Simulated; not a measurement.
Sr:
```
Sr
1.0
    0.00000     2.89168     2.89168
    2.89168     0.00000     2.89168
    2.89168     2.89168     0.00000
Sr
1
Direct
  0.00000   0.00000   0.00000
```

Relaxed with LDA. Special points in fractions of this cell's reciprocal vectors: Γ (0.000, 0.000, 0.000); X (0.500, 0.000, 0.500); U (0.625, 0.250, 0.625); K (0.375, 0.375, 0.750); L (0.500, 0.500, 0.500); W (0.500, 0.250, 0.750).

Task: List the band energies nearest the Fermi level at these points for LDA in a plane-wave PAW code.

Result: In eV from the Fermi level; about four levels below and three above (degenerate sets whole), none deeper than 8.9 eV; points with the same levels are listed once.

| k | below | above |
|---|---|---|
| Γ | -3.88 | 2.37 2.37 2.37 |
| X | -0.83 | 0.16 1.37 5.28 |
| U | -0.21 | 0.17 1.01 3.65 |
| L | -1.27 | 0.29 2.20 2.20 |
| W | -0.04 | 0.67 0.67 2.43 |

Space group Fm-3m (fcc (Cu type)). The LDA relaxation kept the symmetry of its start. The volume lies 12 % below the measured one (static lattice; 0 K; as given in Gábor I. Csonka, John P. Perdew, Adrienn Ruzsinszky et al., Physical Review B (2009), arXiv:0903.4037). Spin–orbit coupling is left out wherever it is not named.

Potentials: the later of the program's two PAW sets.
